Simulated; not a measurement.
Bi2Te3 (R-3m): measured values beside static-lattice DFT from the program (plane waves, PAW), each functional on its own relaxed cell.

Basis and source of the measured values:
- a, c: temperature not stated; as given in Xin Luo, Michael B. Sullivan, Su Ying Quek, Physical Review B (2012), arXiv:1308.1523
- B₀: temperature not stated; sources disagree; as given in Cormac Toher, Corey Oses, Jose J. Plata et al., Physical Review Materials (2017), arXiv:1611.05714
- K_Hill: temperature not stated; as given in Cormac Toher, Corey Oses, Jose J. Plata et al., Physical Review Materials (2017), arXiv:1611.05714
- C11, C12, C13, C33, C44: temperature not stated; as given in arXiv:1811.08464
- ΔH_f: room temperature; 298 K; as given in Amanda Wang, Ryan Kingsbury, Matthew McDermott et al., Scientific Reports (2021), doi:10.1038/s41598-021-94550-5

```csv
quantity,measured,r²SCAN+D4
a (Å),4.386,?
c (Å),30.497,?
B₀ (GPa),37.0,?
K_Hill (GPa),37.0,?
C11 (GPa),68.5,?
C12 (GPa),21.8,?
C13 (GPa),27.0,?
C33 (GPa),47.7,?
C44 (GPa),27.4,?
ΔH_f (eV/atom),-0.16,?
```

Task: Fill in the missing entries.

Result: 
- a (Å), r²SCAN+D4: 4.402
- c (Å), r²SCAN+D4: 31.602
- B₀ (GPa), r²SCAN+D4: 23.4
- K_Hill (GPa), r²SCAN+D4: 27.4
- C11 (GPa), r²SCAN+D4: 68.0
- C12 (GPa), r²SCAN+D4: 18.1
- C13 (GPa), r²SCAN+D4: 16.7
- C33 (GPa), r²SCAN+D4: 28.8
- C44 (GPa), r²SCAN+D4: 17.5
- ΔH_f (eV/atom), r²SCAN+D4: -0.27

Where the basis is not the static lattice, differences also hold thermal and zero-point effects, which the calculations leave out.

The cell was relaxed under the symmetry of its start. Scalar-relativistic: spin–orbit coupling is off unless named, which matters more the heavier the elements.

Potentials: the earlier of the program's two PAW sets. The files were generated under PBE; for other functionals the program regenerates the frozen cores, and for LDA and PBEsol the local potential too.

The program is a plane-wave DFT code.

Formation energies count from the lowest solids of the elements computed at the same level, not from gases.
